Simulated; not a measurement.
# Al₂ (triplet): one geometry, many settings, part 2 of 2

Gaussian basis; the settings change from run to run. The steps go on from the part before.

### Step 8. BCCD(T)/cc-pVDZ

The input, in.yaml:

```yaml
crystal:
  periodic: [false, false, false]
  atoms:
    - {symbol: Al, position_ang: [0.000000, 0.000000, 0.000000]}
    - {symbol: Al, position_ang: [0.000000, 0.000000, 3.031047]}
basis:
  gaussian: {orbitals: cc-pVDZ}
magnetization: {spin_polarized: false, initial_magnetization: 2}
hamiltonian: {xc: {name: B3LYP}}
correlation: {method: bccd_t, electrons: outside_noble_gas}
accuracy: high
```

On the command line:

```sh
$ dft run in.yaml --threads 1 --pin off --events-out ev --progress --plain --max-ram 2176MiB
```

What it wrote:

```text
Functional definition: B3LYP
  name "B3LYP"
  cite "Stephens, Devlin, Chabalowski & Frisch, J. Phys. Chem. 98, 11623 (1994) doi:10.1021/j100096a001"
  cite "Becke, Phys. Rev. A 38, 3098 (1988) doi:10.1103/PhysRevA.38.3098"
  cite "Lee, Yang & Parr, Phys. Rev. B 37, 785 (1988) doi:10.1103/PhysRevB.37.785"
  cite "Vosko, Wilk & Nusair, Can. J. Phys. 58, 1200 (1980) doi:10.1139/p80-159"
  parameter a0 = 0.2
  parameter ax = 0.72
  parameter ac = 0.81
  exchange = (1 - a0 - ax)*slater_x + ax*b88_x + a0*exact_x
  correlation = (1 - ac)*vwn_rpa_c + ac*lyp_c
691 factors; integrals over basis functions are off by at most 3.4e-9 eV
mean field evaluation 1: about -13192.3087 eV, gradient 2.2e0 eV
mean field evaluation 2: about -13192.3205 eV, gradient 2.2e0 eV
mean field evaluation 4: about -13192.3639 eV, gradient 2.3e-1 eV
mean field evaluation 8: about -13192.3645 eV, gradient 8.0e-4 eV
mean field evaluation 16: about -13192.3645 eV, gradient 7.8e-8 eV
mean field evaluation 32: about -13191.9683 eV, gradient 1.1e-4 eV
mean field evaluation 64: about -13191.9690 eV, gradient 3.6e-2 eV
mean field -13192.36450880 eV, -484.8104535924 hartree, gradient 3.3e-8 eV, S^2 2.000000; 10 other end points of the search recorded, 0 dependent functions left out
mean field evaluation 96: about -13164.0787 eV, gradient 5.3e-2 eV
mean field evaluation 128: about -13164.0481 eV, gradient 4.9e-1 eV
mean field evaluation 160: about -13164.0762 eV, gradient 3.2e-1 eV
10 core orbitals not correlated: weight in the atoms' cores, before any rotation towards them, 1.000 or more for the frozen orbitals, at most 0.000 for the correlated occupied ones
reference -13163.74738507 eV, -483.7587936928 hartree; 4, 2 occupied and 22, 24 virtual orbitals, 691 factors
second order -2.28314907 eV of doubles, -0.15330038 eV of singles
cycle   1  -2.93575636 eV  change   -5.0e-1 eV  update   8.2e-2
cycle   2  -3.14778748 eV  change   -2.1e-1 eV  update   3.2e-2
cycle   3  -3.16986749 eV  change   -2.2e-2 eV  update   9.0e-3
cycle   4  -3.17421159 eV  change   -4.3e-3 eV  update   3.2e-3
cycle   5  -3.17463238 eV  change   -4.2e-4 eV  update   9.6e-4
cycle   6  -3.17440362 eV  change    2.3e-4 eV  update   3.0e-4
cycle   7  -3.17444349 eV  change   -4.0e-5 eV  update   1.1e-4
cycle   8  -3.17445526 eV  change   -1.2e-5 eV  update   4.3e-5
cycle   9  -3.17443565 eV  change    2.0e-5 eV  update   1.5e-5
cycle  10  -3.17443582 eV  change   -1.7e-7 eV  update   6.0e-6
cycle  11  -3.17443503 eV  change    7.9e-7 eV  update   2.2e-6
cycle  12  -3.17443495 eV  change    7.4e-8 eV  update   8.6e-7
cycle  13  -3.17443428 eV  change    6.8e-7 eV  update   3.3e-7
cycle  14  -3.17443425 eV  change    2.5e-8 eV  update   9.3e-8
cycle  15  -3.17443428 eV  change   -3.0e-8 eV  update   4.6e-8
cycle  16  -3.17443426 eV  change    2.3e-8 eV  update   2.8e-8
cycle  17  -3.17443413 eV  change    1.2e-7 eV  update   1.1e-7
cycle  18  -3.17443408 eV  change    5.2e-8 eV  update   4.8e-8
cycle  19  -3.17443408 eV  change   -3.8e-9 eV  update   1.6e-8
cycle  20  -3.17443409 eV  change  -4.7e-10 eV  update   6.0e-9
cycle  21  -3.17443409 eV  change  -2.5e-10 eV  update   2.2e-9
cycle  22  -3.17443409 eV  change  -3.1e-10 eV  update  8.2e-10
cycle  23  -3.17443409 eV  change  -2.6e-10 eV  update  3.6e-10
perturbative correction -0.12944528 eV, -0.0047570264 hartree
Total energy: -13167.05126444 eV, -483.8802090201 hartree
```

It took 11 s on 1 thread of Arm Neoverse V1, shared host.

From the report: correlation -3.3039 eV; largest double amplitude 0.10.

### Step 9. CCSD on UHF/def2-SVP

The input, in.yaml:

```yaml
crystal:
  periodic: [false, false, false]
  atoms:
    - {symbol: Al, position_ang: [0.000000, 0.000000, 0.000000]}
    - {symbol: Al, position_ang: [0.000000, 0.000000, 3.031047]}
basis:
  gaussian: {orbitals: def2-SVP}
magnetization: {spin_polarized: true, initial_magnetization: 2}
correlation: {method: ccsd, electrons: outside_noble_gas, diis_vectors: 2}
```

Same command.

What it wrote:

```text
Functional definition: HF
  name "HF"
  cite "Fock, Z. Phys. 61, 126 (1930) doi:10.1007/BF01340294"
  parent pbe
  exchange = exact_x
  correlation = 0
316 factors; integrals over basis functions are off by at most 1.1e-3 eV
mean field evaluation 1: about -13159.1850 eV, gradient 3.1e0 eV
mean field evaluation 2: about -13159.2085 eV, gradient 3.2e0 eV
mean field evaluation 4: about -13159.4718 eV, gradient 3.6e-1 eV
mean field evaluation 8: about -13159.4788 eV, gradient 7.2e-2 eV
mean field evaluation 16: about -13159.3781 eV, gradient 1.4e0 eV
mean field evaluation 32: about -13159.4791 eV, gradient 3.5e-6 eV
mean field evaluation 64: about -13159.0448 eV, gradient 6.4e-1 eV
mean field evaluation 96: about -13159.4516 eV, gradient 3.7e-1 eV
mean field evaluation 128: about -13158.8667 eV, gradient 2.3e-4 eV
mean field evaluation 160: about -13156.3818 eV, gradient 3.5e0 eV
mean field evaluation 192: about -13158.3989 eV, gradient 4.6e-2 eV
mean field evaluation 224: about -13157.7323 eV, gradient 2.0e-4 eV
mean field evaluation 256: about -13157.0874 eV, gradient 1.4e-2 eV
mean field evaluation 288: about -13156.2329 eV, gradient 4.6e-2 eV
mean field evaluation 320: about -13158.8603 eV, gradient 2.5e-1 eV
mean field evaluation 352: about -13157.6418 eV, gradient 1.5e0 eV
mean field evaluation 384: about -13157.0875 eV, gradient 3.1e-4 eV
mean field evaluation 416: about -13156.2332 eV, gradient 1.5e-2 eV
mean field evaluation 448: about -13159.4791 eV, gradient 3.7e-3 eV
mean field evaluation 480: about -13157.0867 eV, gradient 1.0e-1 eV
mean field evaluation 512: about -13156.2332 eV, gradient 5.5e-4 eV
mean field -13159.47906886 eV, -483.6019359652 hartree, gradient 5.9e-6 eV, S^2 2.036789; 19 other end points of the search recorded, 0 dependent functions left out
determinant -13159.47906886 eV, -483.6019359652 hartree, with singles and doubles -13162.23159191 eV, -483.7030893217 hartree
determinant -13158.86668307 eV, -483.5794312025 hartree, with singles and doubles -13161.81628725 eV, -483.6878271568 hartree
determinant -13158.39905237 eV, -483.5622460915 hartree, with singles and doubles -13160.93158959 eV, -483.6553151175 hartree
determinant -13157.73229862 eV, -483.5377433431 hartree, with singles and doubles -13160.69463429 eV, -483.6466071710 hartree
determinant -13157.08746775 eV, -483.5140462457 hartree, with singles and doubles -13160.44675779 eV, -483.6374978777 hartree
determinant -13156.69140554 eV, -483.4994912278 hartree, with singles and doubles -13159.43272247 eV, -483.6002327668 hartree
determinant -13156.23324800 eV, -483.4826542489 hartree, with singles and doubles -13159.17787129 eV, -483.5908671587 hartree
determinant -13159.47906886 eV, -483.6019359652 hartree, with singles and doubles -13162.23112915 eV, -483.7030723156 hartree
determinant -13158.86668307 eV, -483.5794312025 hartree, with singles and doubles -13161.81545459 eV, -483.6877965572 hartree
10 core orbitals not correlated: weight in the atoms' cores, before any rotation towards them, 1.000 or more for the frozen orbitals, at most 0.000 for the correlated occupied ones
reference -13159.47906886 eV, -483.6019359652 hartree; 4, 2 occupied and 22, 24 virtual orbitals, 316 factors
second order -1.96596163 eV of doubles, -0.00000000 eV of singles
cycle   1  -2.75206306 eV  change   -2.8e-6 eV  update   1.9e-6
Total energy: -13162.23113192 eV, -483.7030724174 hartree
```

It took 2 s on 1 thread of Arm Neoverse V1, shared host.

From the report: ⟨S²⟩ of the determinant 2.037 (pure triplet: 2.00); correlation -2.7521 eV; T1 0.024; largest double amplitude 0.11.

### Step 10. BCCD on UHF/STO-3G

The input, in.yaml:

```yaml
crystal:
  periodic: [false, false, false]
  atoms:
    - {symbol: Al, position_ang: [0.000000, 0.000000, 0.000000]}
    - {symbol: Al, position_ang: [0.000000, 0.000000, 3.031047]}
basis:
  gaussian: {orbitals: STO-3G}
magnetization: {spin_polarized: true, initial_magnetization: 2}
correlation: {method: bccd, electrons: all}
output: {forces: true}
```

The command is unchanged.

What it wrote:

```text
Functional definition: HF
  name "HF"
  cite "Fock, Z. Phys. 61, 126 (1930) doi:10.1007/BF01340294"
  parent pbe
  exchange = exact_x
  correlation = 0
183 factors; integrals over basis functions are off by at most 1.1e-4 eV
mean field evaluation 1: about -12999.3510 eV, gradient 2.8e0 eV
mean field evaluation 2: about -12999.3548 eV, gradient 2.7e0 eV
mean field evaluation 4: about -12999.5186 eV, gradient 5.0e-1 eV
mean field evaluation 8: about -12999.5274 eV, gradient 1.5e-4 eV
mean field evaluation 16: about -12999.6774 eV, gradient 9.0e-1 eV
mean field evaluation 32: about -13000.1093 eV, gradient 3.4e-5 eV
mean field evaluation 64: about -12999.4241 eV, gradient 9.6e-3 eV
mean field evaluation 96: about -13000.0528 eV, gradient 6.6e-1 eV
mean field evaluation 128: about -12999.5274 eV, gradient 1.8e-3 eV
mean field evaluation 160: about -12999.1632 eV, gradient 4.8e0 eV
mean field evaluation 192: about -12999.4731 eV, gradient 1.7e0 eV
mean field evaluation 224: about -12997.9344 eV, gradient 2.8e-1 eV
mean field evaluation 256: about -12998.2454 eV, gradient 4.8e-4 eV
mean field evaluation 288: about -12996.4137 eV, gradient 6.9e-4 eV
mean field evaluation 320: about -12998.2454 eV, gradient 4.9e-3 eV
mean field evaluation 352: about -12996.4137 eV, gradient 1.0e-3 eV
mean field evaluation 384: about -12998.2458 eV, gradient 4.8e-2 eV
mean field evaluation 416: about -12998.2454 eV, gradient 4.8e-4 eV
mean field -13000.10835947 eV, -477.7451704206 hartree, gradient 9.2e-6 eV, S^2 2.019794; 21 other end points of the search recorded, 0 dependent functions left out
determinant -13000.10835947 eV, -477.7451704206 hartree, with singles and doubles -13002.02354136 eV, -477.8155520568 hartree
determinant -12999.57615339 eV, -477.7256122077 hartree, with singles and doubles -13001.29138756 eV, -477.7886459010 hartree
determinant -12999.52736076 eV, -477.7238191120 hartree, with singles and doubles -13002.09567507 eV, -477.8182029220 hartree
determinant -12999.42411452 eV, -477.7200248823 hartree, with singles and doubles -13001.10517194 eV, -477.7818026033 hartree
determinant -12998.24541421 eV, -477.6767084451 hartree, with singles and doubles -13000.98894144 eV, -477.7775312111 hartree
determinant -12997.93581009 eV, -477.6653307033 hartree, with singles and doubles -12999.67974003 eV, -477.7294189468 hartree
determinant -12997.67049635 eV, -477.6555806034 hartree, with singles and doubles -13001.04850561 eV, -477.7797201539 hartree
determinant -13000.10835947 eV, -477.7451704206 hartree, with singles and doubles -13002.06742291 eV, -477.8171646740 hartree
determinant -12999.52736076 eV, -477.7238191120 hartree, with singles and doubles -13002.07528162 eV, -477.8174534763 hartree
reference -12999.52736076 eV, -477.7238191120 hartree; 14, 12 occupied and 4, 6 virtual orbitals, 183 factors
second order -1.64730860 eV of doubles, -0.00000000 eV of singles
cycle   1  -2.54587869 eV  change    2.0e-3 eV  update   2.8e-3
cycle   2  -2.53730296 eV  change    8.6e-3 eV  update   1.7e-3
cycle   3  -2.53422099 eV  change    3.1e-3 eV  update   6.6e-4
cycle   4  -2.53423607 eV  change   -1.5e-5 eV  update   2.3e-4
cycle   5  -2.53419134 eV  change    4.5e-5 eV  update   7.8e-5
cycle   6  -2.53420677 eV  change   -1.5e-5 eV  update   3.8e-5
cycle   7  -2.53421072 eV  change   -3.9e-6 eV  update   1.6e-5
cycle   8  -2.53421180 eV  change   -1.1e-6 eV  update   7.3e-6
cycle   9  -2.53421408 eV  change   -2.3e-6 eV  update   3.4e-6
cycle  10  -2.53421584 eV  change   -1.8e-6 eV  update   1.4e-6
cycle  11  -2.53421662 eV  change   -7.8e-7 eV  update   7.7e-7
WARN: the results are in doubt because among natural orbitals full CI differs from the method by -0.150 eV
the calculation of the forces begins
Total energy: -13002.06157739 eV, -477.8169498550 hartree
Atom 0 at     0.000000     0.000000     0.000000 Å, force     0.000000     0.000000     2.493530 eV/Å
Atom 1 at     0.000000     0.000000     3.031047 Å, force    -0.000000    -0.000000    -2.493530 eV/Å
Dipole moment:     0.000000    -0.000000    -0.000000 e Å
In doubt: among natural orbitals full CI differs from the method by -0.150 eV
```

Run time: 2.4 s. Hardware: 1 thread of Arm Neoverse V1, shared host.

From the report: ⟨S²⟩ of the determinant 2.022 (pure triplet: 2.00); correlation -2.5342 eV; largest double amplitude 0.29. Mind the lines of doubt at the end of the log.

### Step 11. The runs in one table

Where basis and cores are those of an earlier FCI/cc-pVDZ run (-13167.1905 eV), and the state is the same kind, the miss against it is given. † marks a result that the program doubts.

```tsv
level	correlated	functions	energy (eV)	from FCI (meV)	time
CCSDT(Q)/B on UHF/cc-pVDZ	outside noble gas	36	-13167.1892	1.4	4.7 s
BCCD on ROHF/cc-pVDZ	valence	36	-13167.0033	187.2	2.4 s
NEVPT4(SD)(4,6)/cc-pVDZ (excited root 2 of an average)	outside noble gas	36	-13166.7532		1.6 s
CCSD on UHF/cc-pVDZ	outside noble gas	36	-13167.0114	179.2	2.2 s
HF/cc-pVDZ		36	-13164.0789	3111.6	0.66 s
MRCISD+Q(relaxed)(6,7)/cc-pVDZ	valence	36	-13167.2420		8 s
BCCD(T)/cc-pVDZ (on B3LYP orbitals)	outside noble gas	36	-13167.0513	139.3	11 s
CCSD on UHF/def2-SVP	outside noble gas	36	-13162.2311		2 s
BCCD on UHF/STO-3G †	all	18	-13002.0616		2.4 s
```

### Step 12. Results

What follows sums up all 2 parts.

| quantity | value |
| --- | --- |
| runs | 9 |
| quickest | HF/cc-pVDZ, 0.66 s |
| slowest | BCCD(T)/cc-pVDZ (on B3LYP orbitals), 11 s |

Total energies in different bases, with other cores or another treatment of relativity can't be set against each other. BCCD(T)/cc-pVDZ (on B3LYP orbitals) took 16 times as long as HF/cc-pVDZ; the jobs differ in more than the method. Among the correlated runs with a miss given, it spans +1 to +187 meV. Hartree-Fock, CASSCF and CASCI lack dynamic correlation by design. Cores frozen from Kohn-Sham orbitals shift the total energy.
